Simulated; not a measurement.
# H₂Cl (doublet): from Hartree-Fock to the top rungs at distance Cl1–H2 along a hydrogen transfer = 1.528 Å, cc-pVDZ, part 2 of 2

Gaussian basis; cc-pVDZ, core rule «outside noble gas», up to 5 orbitals frozen.

### Step 13. CASSCF and NEVPT2, 3 electrons in 3 orbitals

in.yaml

```yaml
crystal:
  periodic: [false, false, false]
  atoms:
    - {symbol: Cl, position_ang: [0.000000, 0.000000, -1.280667]}
    - {symbol: H, position_ang: [0.000000, 0.000000, 0.247333]}
    - {symbol: H, position_ang: [0.000000, 0.000000, 1.033333]}
basis:
  gaussian: {orbitals: cc-pVDZ}
magnetization: {spin_polarized: false, initial_magnetization: 1}
correlation: {method: sc_nevpt2, electrons: outside_noble_gas, active_space: {window: {electrons: 3, orbitals: 3}}}
```

The run is started by

```
$ dft run in.yaml --threads 1 --pin off --events-out ev --progress --plain --max-ram 3968MiB --backend cpu
```

The log of the run:

```text
Functional definition: HF
  name "HF"
  cite "Fock, Z. Phys. 61, 126 (1930) doi:10.1007/BF01340294"
  parent pbe
  exchange = exact_x
  correlation = 0
280 factors; integrals over basis functions are off by at most 1.1e-3 eV
mean field evaluation 1: about -12531.8831 eV, gradient 8.6e0 eV
mean field evaluation 2: about -12531.8834 eV, gradient 8.6e0 eV
mean field evaluation 4: about -12532.3724 eV, gradient 9.2e-1 eV
mean field evaluation 8: about -12532.3989 eV, gradient 8.5e-3 eV
mean field evaluation 16: about -12532.3960 eV, gradient 6.7e-1 eV
mean field -12532.39888126 eV, -460.5571641213 hartree, gradient 7.7e-7 eV, S^2 0.750000; 2 other end points of the search recorded, 0 dependent functions left out
reference -12532.39888126 eV, -460.5571641213 hartree; 10, 9 occupied and 18, 19 virtual orbitals, 280 factors
state -12533.04718430 eV, -460.5809888184 hartree
state -12533.04718430 eV, -460.5809888184 hartree; corrected -12536.83777039 eV, -460.7202902878 hartree
Total energy: -12536.83777039 eV, -460.7202902878 hartree
```

Run time: 0.3 s. Hardware: 1 thread of AMD EPYC 7R13, shared host.

From the report: 9 determinants; active occupations 1.97, 1.00, 0.03.

### Step 14. CASSCF and MRCISD+Q, 9 electrons in 6 orbitals

in.yaml: that of step 13 with these lines changed.

```diff
@@ -9,2 +9,2 @@
 magnetization: {spin_polarized: false, initial_magnetization: 1}
-correlation: {method: sc_nevpt2, electrons: outside_noble_gas, active_space: {window: {electrons: 3, orbitals: 3}}}
+correlation: {method: fic_mrcisd_q, electrons: outside_noble_gas, active_space: {window: {electrons: 9, orbitals: 6}, shells: [{species: Cl, l: s, shell: 3}, {species: Cl, l: p, shell: 3}, {species: H, l: s, shell: 1}]}}
```

The command is unchanged.

The log of the run, cut to the lines that bear on the results:

```text
Functional definition: HF
  name "HF"
  cite "Fock, Z. Phys. 61, 126 (1930) doi:10.1007/BF01340294"
  parent pbe
[...]
471 factors; integrals over basis functions are off by at most 2.4e-7 eV
[...]
mean field -12532.39889326 eV, -460.5571645624 hartree, gradient 7.7e-7 eV, S^2 0.750000; 2 other end points of the search recorded, 0 dependent functions left out
reference -12532.39889326 eV, -460.5571645624 hartree; 10, 9 occupied and 18, 19 virtual orbitals, 471 factors
state -12533.09958428 eV, -460.5829144822 hartree
contracted CI cycle   1: correlation 0.00000000 eV, 0.0000000000 hartree, residual 1.75e1 eV
contracted CI cycle   2: correlation -3.99322309 eV, -0.1467482419 hartree, residual 2.80e0 eV
contracted CI cycle   3: correlation -4.10669705 eV, -0.1509183328 hartree, residual 5.80e-1 eV
contracted CI cycle   4: correlation -4.11184750 eV, -0.1511076087 hartree, residual 1.13e-1 eV
contracted CI cycle   5: correlation -4.11203181 eV, -0.1511143817 hartree, residual 2.15e-2 eV
contracted CI cycle   6: correlation -4.11203803 eV, -0.1511146102 hartree, residual 4.21e-3 eV
contracted CI cycle   7: correlation -4.11203826 eV, -0.1511146189 hartree, residual 8.71e-4 eV
state -12533.09958428 eV, -460.5829144822 hartree; corrected -12537.45273748 eV, -460.7428899118 hartree
Total energy: -12537.45273748 eV, -460.7428899118 hartree
Checks for a lower state left out: starts, orbital_swaps
```

Wall time 0.61 s (1 thread of AMD EPYC 7R13, shared host).

From the report: 32 determinants; active occupations 2.00, 2.00, 2.00, 1.97, 1.00, 0.03.

### Step 15. CASSCF and NEVPT2, 9 electrons in 6 orbitals

in.yaml

```yaml
crystal:
  periodic: [false, false, false]
  atoms:
    - {symbol: Cl, position_ang: [0.000000, 0.000000, -1.280667]}
    - {symbol: H, position_ang: [0.000000, 0.000000, 0.247333]}
    - {symbol: H, position_ang: [0.000000, 0.000000, 1.033333]}
basis:
  gaussian: {orbitals: cc-pVDZ}
magnetization: {spin_polarized: false, initial_magnetization: 1}
correlation: {method: sc_nevpt2, electrons: outside_noble_gas, active_space: {window: {electrons: 9, orbitals: 6}, shells: [{species: Cl, l: s, shell: 3}, {species: Cl, l: p, shell: 3}, {species: H, l: s, shell: 1}]}}
```

Launched as before.

The log of the run:

```text
Functional definition: HF
  name "HF"
  cite "Fock, Z. Phys. 61, 126 (1930) doi:10.1007/BF01340294"
  parent pbe
  exchange = exact_x
  correlation = 0
471 factors; integrals over basis functions are off by at most 2.4e-7 eV
mean field evaluation 1: about -12531.8831 eV, gradient 8.6e0 eV
mean field evaluation 2: about -12531.8835 eV, gradient 8.6e0 eV
mean field evaluation 4: about -12532.3725 eV, gradient 9.2e-1 eV
mean field evaluation 8: about -12532.3989 eV, gradient 8.5e-3 eV
mean field evaluation 16: about -12532.3960 eV, gradient 6.7e-1 eV
mean field -12532.39889326 eV, -460.5571645624 hartree, gradient 7.7e-7 eV, S^2 0.750000; 2 other end points of the search recorded, 0 dependent functions left out
reference -12532.39889326 eV, -460.5571645624 hartree; 10, 9 occupied and 18, 19 virtual orbitals, 471 factors
state -12533.09958428 eV, -460.5829144822 hartree
state -12533.09958428 eV, -460.5829144822 hartree; corrected -12536.45867695 eV, -460.7063588612 hartree
Total energy: -12536.45867695 eV, -460.7063588612 hartree
Checks for a lower state left out: starts, orbital_swaps
```

Run time: 0.3 s. Hardware: 1 thread of AMD EPYC 7R13, shared host.

From the report: 32 determinants; active occupations 2.00, 2.00, 2.00, 1.97, 1.00, 0.03.

### Step 16. Natural occupations

Natural occupations of the CASSCF valence state about the gap (report; correlated orbitals 1 to 6): 2.000, 2.000, 1.999, 1.972, 1.001, 0.028. The count of effectively unpaired electrons, Σ n²(2 − n)², is 1.01; a single determinant of this spin has 1.

### Step 17. All levels against the top one

The yardstick is UCCSDTQ, where the cluster series has nearly closed. Rows without a time come out of other runs: HF, MP2 and CCSD of CCSD(T), CCSDT of CCSDT(Q), CASSCF and MRCISD of the multireference runs. The times of RCCSD(T), UCCSD(T) include forces.

Differences are taken before rounding.

```
          method  energy from the lowest RHF (kJ/mol)  from UCCSDTQ (kJ/mol)         time
             RHF                                  0.0                 +487.6             
             UHF                                -24.2                 +463.4             
            RMP2                               -422.0                  +65.6             
            UMP2                               -419.1                  +68.6             
            CISD                               -456.6                  +31.1       0.57 s
           RCCSD                               -479.3                   +8.4             
           UCCSD                               -479.6                   +8.0             
        RCCSD(T)                               -486.1                   +1.6       0.82 s
        UCCSD(T)                               -486.0                   +1.6       0.73 s
         BCCD(T)                               -486.0                   +1.6       0.76 s
          RCCSDT                               -487.0                   +0.7             
          UCCSDT                               -487.0                   +0.6             
          CISDTQ                               -486.8                   +0.8  2.5 s (GPU)
       RCCSDT(Q)                               -487.6                   +0.1        4.1 s
       UCCSDT(Q)                               -487.6                    0.0        3.5 s
         RCCSDTQ                               -487.6                    0.0    9 s (GPU)
         UCCSDTQ                               -487.6                      0   11 s (GPU)
     CASSCF pair                                -62.6                 +425.1             
     NEVPT2 pair                               -428.3                  +59.3        0.3 s
     MRCISD pair                               -463.8                  +23.8             
   MRCISD+Q pair                               -487.7                   -0.1       0.45 s
  CASSCF valence                                -67.6                 +420.0             
  NEVPT2 valence                               -391.7                  +95.9        0.3 s
  MRCISD valence                               -464.4                  +23.3             
MRCISD+Q valence                               -487.6                    0.0       0.61 s
```

Some runs used a GPU and others CPU threads alone; cost is compared among the CPU runs only.

Among the levels timed on like hardware, those that no quicker one beats, quickest first: NEVPT2 pair (0.3 s, +59.3 kJ/mol); MRCISD+Q pair (0.45 s, -0.1 kJ/mol); MRCISD+Q valence (0.61 s, 0.0 kJ/mol). Runs this short are mostly start-up, so their order is noise.

### Step 18. Outcome

This closing draws on all 2 parts.

| quantity | value |
| --- | --- |
| UCCSDTQ below the RHF energy | -5.0539 eV |
| RMP2 from UCCSDTQ | +65.6 kJ/mol |
| UMP2 from UCCSDTQ | +68.6 kJ/mol |
| RCCSD from UCCSDTQ | +8.4 kJ/mol |
| RCCSD(T) from UCCSDTQ | +1.6 kJ/mol |
| UCCSD(T) from UCCSDTQ | +1.6 kJ/mol |
| RCCSDT(Q) from UCCSDTQ | +0.1 kJ/mol |
| UCCSDT(Q) from UCCSDTQ | 0.0 kJ/mol |
| NEVPT2 pair from UCCSDTQ | +59.3 kJ/mol |
| MRCISD+Q pair from UCCSDTQ | -0.1 kJ/mol |
| NEVPT2 valence from UCCSDTQ | +95.9 kJ/mol |
| levels within 1 kcal/mol (43 meV) | RCCSD(T), UCCSD(T), BCCD(T), RCCSDT, UCCSDT, CISDTQ, RCCSDT(Q), UCCSDT(Q), RCCSDTQ, MRCISD+Q pair, MRCISD+Q valence |
| T1 diagnostic | 0.021 |
| effectively unpaired electrons | 1.01 |

In words: RCCSD(T) misses by +1.6 kJ/mol, 0.3 % of the correlation energy. One determinant dominates. Of the multireference levels listed MRCISD+Q valence comes nearest in total energy (0.0 kJ/mol), which doesn't show that its space is the better one. These misses are within one basis, not against nature; the frozen cores of restricted and unrestricted runs differ, which can shift their rows.
